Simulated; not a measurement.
In r²SCAN (plane waves, PAW), InSe in the hexagonal phase (P6_3/mmc; In on 4f, Se on 4f) relaxes to a = 4.043 Å, c = 17.433 Å. In has 3 nearest neighbours from 2.65 Å (trigonal pyramidal); Se has 3 nearest neighbours from 2.65 Å (trigonal pyramidal). Against the elements it lies at -0.68 eV/atom, with no fitted shifts.

The Kohn–Sham gap is 0.95 eV (direct). The valence maximum lies at Γ and the conduction minimum at Γ.

Measured, for comparison: gap (eV) 1.17 [temperature not stated; as given in Sangtae Kim, Miso Lee, Changho Hong et al., Scientific Data (2020), doi:10.1038/s41597-020-00723-8] against 0.95 (no spin–orbit coupling). The calculation is for a static lattice.

Symmetry was held in the r²SCAN relaxation. A crystal of weakly bound layers computed without a dispersion correction: the cell and the soft elastic constants depend strongly on that. The references are the lowest solids computed at this level, not always the standard phases. Spin–orbit coupling is left out wherever it is not named.

Potentials: the earlier of the program's two PAW sets. The files were generated under PBE; for other functionals the program regenerates the frozen cores, and for LDA and PBEsol the local potential too.
